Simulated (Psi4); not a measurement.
# SiH3Cl (chlorosilane) at r2SCAN/aug-cc-pVDZ

Aim: the energy change on altering one bond length of SiH3Cl (chlorosilane) at r2SCAN/aug-cc-pVDZ, from 2 runs. 

Program for the calculation: Psi4 1.11.

6 further runs of the same task are left out: 4 that didn't finish, 2 set aside as unsound or not needed.

**The experiment to reproduce.**

NIST CCCBDB quotes, for the gas: dipole moment 1.31 D.

The runs below are set against these values where they give the same quantity.

## (1) The structure to begin with

The species is SiH3Cl (5 atoms), meant as a singlet with charge 0. SMILES: `[SiH3]Cl`. The shape is that of a PBE0-D4/def2-TZVP optimisation.

Bond lengths: Si1–Cl2 2.054 Å, Si1–H3 1.481 Å, Si1–H4 1.481 Å, Si1–H5 1.481 Å. Angles: Cl2–Si1–H3 108.5°, Cl2–Si1–H4 108.5°, Cl2–Si1–H5 108.5°, H3–Si1–H4 110.4°, H3–Si1–H5 110.4°, H4–Si1–H5 110.4°.

## (2) A single-point energy at r2SCAN/aug-cc-pVDZ

Contents of calc.inp:

```
memory 1.6 GB

molecule molecule1 {
  0 1
  Si
  Cl 1 2.053528
  H 1 1.480811 2 108.52006
  H 1 1.480713 3 110.40053 2 118.82183
  H 1 1.480741 4 110.40279 3 -122.35535
  units angstrom
  symmetry c1
}

set globals {
  puream               true
  e_convergence        1e-09
  d_convergence        1e-08
  scf_type             pk
  dft_radial_points    99
  dft_spherical_points 590
}

energy_value, wavefunction = energy('r2scan/aug-cc-pVDZ', return_wfn=True)
oeprop(wavefunction, 'QUADRUPOLE', 'LOWDIN_CHARGES', 'MAYER_INDICES')
print_variables()
```

On the command line:

```sh
$ psi4 calc.inp calc.out -n 1
```

calc.out, shortened:

```text
[...]
  Running in c1 symmetry.
[...]
  Nuclear repulsion =   86.337215321906783
[...]
  Multiplicity = 1
[...]
  Nalpha       = 17
  Nbeta        = 17
[...]
    Number of basis functions: 81
[...]
   @RKS iter   1:  -751.42146829071214   -2.02984e-01   3.24022e-03 ADIIS/DIIS
[...]
   @RKS iter   9:  -751.47203471995556   -1.18007e-10   9.54721e-09 DIIS
[...]
    Orbital Energies [Eh]
    ---------------------
    Doubly Occupied:
       1A   -101.207542     2A    -65.890773     3A     -9.372100
       4A     -7.114933     5A     -7.108350     6A     -7.108350
       7A     -5.254200     8A     -3.598906     9A     -3.594684
      10A     -3.594684    11A     -0.796755    12A     -0.521471
      13A     -0.373971    14A     -0.360722    15A     -0.360715
      16A     -0.294250    17A     -0.294245
[...]
  @RKS Final Energy:  -751.47203471995556
   => Energetics <=
    Nuclear Repulsion Energy =             86.3372153219067826
    One-Electron Energy =               -1210.0249215235289739
    Two-Electron Energy =                 422.4464553786005467
    DFT Exchange-Correlation Energy =     -50.2307838969339358
    Empirical Dispersion Energy =           0.0000000000000000
    VV10 Nonlocal Energy =                  0.0000000000000000
    Total Energy =                       -751.4720347199555590
[...]
 Multipole Moments:
 ------------------------------------------------------------------------------------
     Multipole            Electronic (a.u.)      Nuclear  (a.u.)        Total (a.u.)
 ------------------------------------------------------------------------------------
 L = 1.  Multiply by 2.5417464519 to convert [e a0] to [Debye]
 Dipole X            :         -0.0000009           -0.0000018           -0.0000027
 Dipole Y            :         -0.0002434            0.0001725           -0.0000709
 Dipole Z            :          4.7198868           -5.2501854           -0.5302986
 Magnitude           :                                                    0.5302986
 L = 2.  Multiply by 1.3450342976 to convert [e a0^2] to [Debye ang]
 Quadrupole XX       :        -31.3348283           10.5593352          -20.7754931
 Quadrupole XY       :          0.0002578           -0.0002603           -0.0000026
[...]
```

Wall time 52 s (1 thread of Intel Xeon Platinum 8259CL at 2.50GHz (Skylake/Cascade Lake), shared host); peak memory 0.94 GiB.

## (3) The distorted shape: energy and gradient at r2SCAN/aug-cc-pVDZ

Contents of job.inp:

```
memory 1.6 GB

molecule {
  0 1
  Si
  Cl 1 r2
  H 1 r3 2 a3
  H 1 r4 3 a4 2 d4
  H 1 r5 4 a5 3 d5

  r2 = 2.053528
  r3 = 1.480811
  a3 = 108.52006
  r4 = 1.480713
  a4 = 110.40053
  d4 = 118.82183
  r5 = 3.2576
  a5 = 110.4028
  d5 = -122.35536
  units angstrom
  symmetry c1
  no_reorient
  no_com
}

set globals {
  basis                aug-cc-pVDZ
  reference            rks
  puream               true
  e_convergence        1e-09
  d_convergence        1e-08
  scf_type             pk
  dft_radial_points    99
  dft_spherical_points 590
}

e, wfn = gradient("r2scan", return_wfn=True)
```

On the command line:

```sh
$ psi4 -n 1 job.inp job.out
```

job.out, shortened:

```text
[...]
  Running in c1 symmetry.
[...]
  Nuclear repulsion =   82.380993299933351
[...]
  Multiplicity = 1
[...]
  Nalpha       = 17
  Nbeta        = 17
[...]
    Number of basis functions: 81
[...]
   @RKS iter   1:  -751.17717842312834   -1.19967e-01   4.35672e-03 DIIS/ADIIS
[...]
   @RKS iter  14:  -751.31395429543602   -2.38742e-12   7.27584e-09 DIIS
[...]
  @RKS Final Energy:  -751.31395429543602
   => Energetics <=
    Nuclear Repulsion Energy =             82.3809932999333512
    One-Electron Energy =               -1201.1532291015555529
    Two-Electron Energy =                 417.4978833141236692
    DFT Exchange-Correlation Energy =     -50.0396018079374940
    Empirical Dispersion Energy =           0.0000000000000000
    VV10 Nonlocal Energy =                  0.0000000000000000
    Total Energy =                       -751.3139542954360195
[...]
 Multipole Moments:
 ------------------------------------------------------------------------------------
     Multipole            Electronic (a.u.)      Nuclear  (a.u.)        Total (a.u.)
 ------------------------------------------------------------------------------------
 L = 1.  Multiply by 2.5417464519 to convert [e a0] to [Debye]
 Dipole X            :         -2.1276529            1.3250671           -0.8025858
 Dipole Y            :          1.2281491           -0.7648420            0.4633071
 Dipole Z            :          5.7374844           -5.7628843           -0.0253998
 Magnitude           :                                                    0.9270613
[...]
  -Total Gradient:
     Atom            X                  Y                   Z
    ------   -----------------  -----------------  -----------------
       1       -0.018127005228     0.010426807778     0.009855303893
       2       -0.001505312964     0.000872310735    -0.005234992294
       3       -0.004928503334    -0.003889465964     0.002335786998
       4        0.000933964030     0.006230895447     0.002343852580
       5        0.023473923904    -0.013552254418    -0.008511260022
[...]
```

Run time: 67 s. Hardware: 1 thread of Intel Xeon Platinum 8259CL at 2.50GHz (Skylake/Cascade Lake), shared host; peak memory 1.2 GiB.

## (4) What came out

At r2SCAN/aug-cc-pVDZ:

```
                                                          quantity          value
                                         first shape: total energy  -751.47203 Eh
                                        first shape: dipole moment         1.35 D
                                          first shape: HOMO energy       -8.01 eV
                                          first shape: LUMO energy       -0.70 eV
                                        first shape: HOMO–LUMO gap        7.31 eV
                                     distorted shape: total energy  -751.31395 Eh
                                    distorted shape: dipole moment         2.36 D
                                      distorted shape: HOMO energy       -6.13 eV
                                      distorted shape: LUMO energy       -4.66 eV
                                    distorted shape: HOMO–LUMO gap        1.47 eV
                         distorted shape: largest force on an atom     1.461 eV/Å
energy change with the Si1–H5 bond stretched from 1.481 to 3.258 Å       4.302 eV
```

In words: One bond (distorted shape) is far stretched, which a spin-restricted single reference describes badly; a broken-symmetry solution may lie lower. With the Si1–H5 bond stretched from 1.481 to 3.258 Å the energy rises by 4.30 eV (415 kJ/mol). The first shape isn't relaxed at this level, so the change isn't measured from a minimum. A restricted reference can't describe the breaking bond well at this length. The measured dipole moment is 1.31 D (NIST CCCBDB); the computed value is 0.04 D (2.9 %) too high.
